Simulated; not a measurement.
A comparison from first-principles data. At an interface, nitrogen moves towards the element that binds it most strongly. Formation energy per nitrogen atom ranks the binary nitrides, and the reference for it cancels in every difference.

The yardstick is β-Si3N4. Reaction per N atom: the row's nitride plus the reference's other element gives the reference nitride plus the row's element.

Where the numbers come from: ΔH_f: r²SCAN, 0 K, against the elements in the same set-up, no fitted corrections; the partner's electronegativity: pymatgen's element table.

Runs started from generated or typed cells of the structure named: AlN; YN; GaN; HfN; β-Si3N4; TiN. Whether these are the forms stable at ambient conditions was not checked: Mo2N (anti-anatase); Ta3N5 (Cmcm, oS32). No claim is made that these are known or stable phases: Ta2N (P-31m, hP9); TaN (P-6m2, hP2). Spin–orbit coupling is left out unless named. No other phase of the formula is at hand at the same level beside Mo2N (anti-anatase), Ta3N5 (Cmcm, oS32). ΔH_f counts from the lowest computed solid of each element, oxygen or nitrogen as a molecular crystal: Al (Fm-3m), Ga (Cmce), Hf (P6_3/mmc), Mo (Im-3m), N (Pa-3), Si (Fd-3m), Ta (Im-3m), Ti (P6/mmm), Y (P6_3/mmc).

| crystal | ΔH_f (eV/atom) | atoms per N | electronegativity of the partner (Pauling) | measured ΔH_f (eV/atom) |
|---|---|---|---|---|
| Mo2N (anti-anatase) | −0.316 | 3.000 | 2.16 | – |
| AlN (wurtzite) | −1.624 | 2.000 | 1.61 | – |
| Ta3N5 (Cmcm, oS32) | −1.263 | 1.600 | 1.50 | – |
| Ta2N (P-31m, hP9) | −1.029 | 3.000 | 1.50 | – |
| YN (rock salt) | −1.971 | 2.000 | 1.22 | −1.55 |
| GaN (zinc blende) | −0.638 | 2.000 | 1.81 | – |
| HfN (rock salt) | −1.871 | 2.000 | 1.30 | −1.94 |
| TaN (P-6m2, hP2) | −1.328 | 2.000 | 1.50 | – |
| β-Si3N4, reference | −1.273 | 1.750 | 1.90 | – |
| TiN (rock salt) | −1.934 | 2.000 | 1.54 | – |

The figures follow from the printed values by these rules: energy per N = ΔH_f × atoms per N; reaction energy = reference − row (positive: the row is not reduced).

Work out energy per N and reaction energy for HfN.


energy per N: −1.871 × 2.000 = −3.742 eV; reaction energy: (−2.228) − (−3.742) = 1.51 eV.

Which order results for reaction energy (most stable first)?

The same steps for every row:

| crystal | energy per N (eV) | reaction energy (eV) |
|---|---|---|
| Mo2N (anti-anatase) | −0.948 | −1.28 |
| AlN (wurtzite) | −3.248 | 1.02 |
| Ta3N5 (Cmcm, oS32) | −2.021 | −0.21 |
| Ta2N (P-31m, hP9) | −3.087 | 0.86 |
| YN (rock salt) | −3.942 | 1.71 |
| GaN (zinc blende) | −1.276 | −0.95 |
| HfN (rock salt) | −3.742 | 1.51 |
| TaN (P-6m2, hP2) | −2.656 | 0.43 |
| β-Si3N4, reference | −2.228 | 0.00 |
| TiN (rock salt) | −3.868 | 1.64 |

In order of reaction energy, most stable first: YN (1.71 ± 0.084) ≈ TiN (1.64 ± 0.084), HfN (1.51 ± 0.084), AlN (1.02 ± 0.084), Ta2N (P-31m, hP9) (0.86 ± 0.12), TaN (P-6m2, hP2) (0.43 ± 0.084), β-Si3N4 (0.00 ± 0.074), Ta3N5 (Cmcm, oS32) (−0.21 ± 0.069), GaN (−0.95 ± 0.084), Mo2N (anti-anatase) (−1.28 ± 0.12). The ± follows from allowances picked for this note (ΔH_f 0.04 eV/atom, 0.025 eV on the figure itself), carried to first order and added in quadrature, each row's own inputs moving alone; ≈ joins neighbours closer than their two ± added in quadrature. On this figure 6 of 9 candidates do clearly better than the reference.

How does energy per N vary with the partner's electronegativity across these crystals?

Energy per N rises with the partner's electronegativity in these rows (rank correlation 0.68 over 10 rows). The usual reason: electropositive partners give up charge most readily and bind nitrogen hardest.

Not reduced by the reference's element: AlN, Ta2N (P-31m, hP9), YN, HfN, TaN (P-6m2, hP2), TiN (the elements of such rows can in turn scavenge nitrogen from β-Si3N4). Reduced: Mo2N (anti-anatase), Ta3N5 (Cmcm, oS32), GaN.

ΔH_f, computed minus measured: YN −0.42 eV/atom, HfN +0.07 eV/atom. The miss passes 2.5 times the allowance (10 % at least for gaps, and where none is set) for YN; the cause may lie in the method, in the phase or state computed, or in the measured entry.

Lower nitrides of the row's element, ternary and intermetallic products and entropy are ignored and can undo a positive result. Uncorrected formation energies carry the functional's error for the molecule, which cancels in the reaction energy. Phases over 50 meV/atom above the lowest one at hand were not drawn (by r²SCAN where it compared them, else by the largest value; a layered or molecular lowest phase counts only with a dispersion term); other phases could lie lower still. The rows are a sample and no shortlist: familiar crystals first, some related and some not, whatever their agreement with measurement; tables with many equal figures were not kept. Limits of the draw: ΔH_f under −0.1 eV/atom; for ΔH_f, runs without a dispersion term, no Mn, and elements whose lowest cell is their usual one, save Ti, whose lowest cell here is the ω phase (P6/mmm) and not the hcp form usual at room temperature. As a rule kept out of such tables: 4f compounds, open-shell compounds run without a Hubbard term, cells found unstable in the tests at hand, cells close to a higher symmetry, and runs set to a pressure or over 12 % in volume from the crystal's fullest run. A dash marks a value that is not given here.

A measured value of the kinds listed is shown where the reference table holds a checked lead value of that kind for the structure, not marked there as doubtful, approximate or recalled, whatever its agreement with ours; values from the Materials Project, the COD, web pages and sources after 2024 are not used, and direct gaps only where our runs find the gap direct. Measured values: YN ΔH_f (room temperature; 298 K), HfN ΔH_f (room temperature; 298 K), as given in Friedrich et al. 2024, arXiv:2310.18187. Differences from them hold thermal and zero-point effects unless the basis says static lattice.
